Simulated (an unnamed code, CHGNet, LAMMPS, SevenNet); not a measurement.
**How well does each level of theory give the elastic constant C11 of cubic perovskite SrTiO3 (cubic form, which distorts at low temperature)?**

Reference value: 318 GPa (measured, 273 K, no zero-point or thermal correction; as tabulated in Frostenson et al. (2021), arXiv:2109.07393).

| level (code) | value (GPa) | cell (Å³/atom) | difference (%) |
|---|---|---|---|
| ionic model akhtar1995 (shell model, LAMMPS) | 307 | 11.83 | -3.5 |
| CHGNet-r²SCAN | 291 | 11.99 | -8.5 |
| SevenNet-l3i5 | 300 | 12.27 | -5.7 |
| LDA (unnamed code) | 383 | 11.45 | +20 |
| PBE (unnamed code) | 314 | 12.20 | -1.3 |
| PBEsol (unnamed code) | 350 | 11.78 | +10.1 |
| r²SCAN (unnamed code) | 352 | 11.93 | +10.7 |
| HSE06 (unnamed code) | 356 | 11.81 | +11.9 |
| PBE0 (unnamed code) | 358 | 11.81 | +12.6 |

Leaving aside ionic model akhtar1995 (such potentials are often fitted to it): The reference is not for a static lattice or low temperature, so close values are not ranked against it.

The measured value isn't corrected to a static lattice, so vibrations enter the comparison. A static lattice is as a rule stiffer than a warm one, by over a tenth in soft solids.  Ionic model akhtar1995, CHGNet-r²SCAN, SevenNet-l3i5, LDA, PBE, PBEsol, r²SCAN, HSE06, PBE0: the relaxation could not lower the start's symmetry, so the cell can be a saddle point above a distorted one. Each level is taken at its own relaxed cell. Cutoffs differ between the levels. The unnamed code's density-functional and Hartree–Fock values are scalar-relativistic unless marked +SOC, with PAW data made under PBE.

Empirical potentials (ionic model akhtar1995) are fitted to chosen data: where that held the value shown, agreement is built in, and what lay outside the fit can be far off. Machine-learned potentials (CHGNet-r²SCAN, SevenNet-l3i5) are trained on DFT data: a solid inside that data is no test of them.

Differences are worked out from the printed values.

The unnamed code is an electronic-structure program.
